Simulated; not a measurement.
B20 (FeSi-type) RuSi was calculated with PBE (plane waves, PAW).

Numerical settings: plane-wave cutoff 500 eV, 8×8×8 k mesh, Fermi–Dirac smearing 0.05 eV, no spin polarisation, scalar-relativistic PAW data made under PBE.

Cell (relaxed at this level):

```xyz
8
Lattice="4.7358 0.0000 0.0000 0.0000 4.7358 0.0000 0.0000 0.0000 4.7358" Properties=species:S:1:pos:R:3 pbc="T T T"
Si     0.7690     1.5989     3.1369
Si     3.1369     0.7690     1.5989
Si     3.9668     3.9668     3.9668
Si     1.5989     3.1369     0.7690
Ru     4.1239     2.9798     1.7560
Ru     1.7560     4.1239     2.9798
Ru     0.6119     0.6119     0.6119
Ru     2.9798     1.7560     4.1239
```

### Question
Give the computed band gap.

### Answer

- band gap: 0.24 eV (on the SCF k mesh)

Measured, for comparison: band gap 0.28 ± 0.03 eV (temperature not stated, not corrected to a static lattice, resistivity; middle of the range; as tabulated in Tomczak (2018), arXiv:1802.07220).

Spin–orbit coupling is not included.

Computing time: roughly 90 core-seconds.

The program is a quantum-chemistry and plane-wave code.
